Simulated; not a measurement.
According to plane-wave PAW PBEsol, Li in the bcc (W type) structure (Im-3m) relaxes to a = 3.434 Å.

Electronic character: metallic (no gap).

The bulk modulus is 13.7 GPa. The highest mode at Γ lies at 41.2 meV.

Measured, for comparison: a (Å) 3.449 [static lattice; 0 K; as given in Gábor I. Csonka, John P. Perdew, Adrienn Ruzsinszky et al., Physical Review B (2009), arXiv:0903.4037] against 3.434; B₀ (GPa) 13.8 [static lattice; 0 K; as given in H. Levämäki, M. P. J. Punkkinen, K. Kokko et al., Physical Review B (2014), arXiv:1402.3671] against 13.7. The calculation is for a static lattice.

Symmetry was held in the PBEsol relaxation. Point labels and valley counts follow the cell and symmetry of the run, lower than the named group.

Potentials: the earlier of the program's two PAW sets. The files were generated under PBE; for other functionals the program regenerates the frozen cores, and for LDA and PBEsol the local potential too.
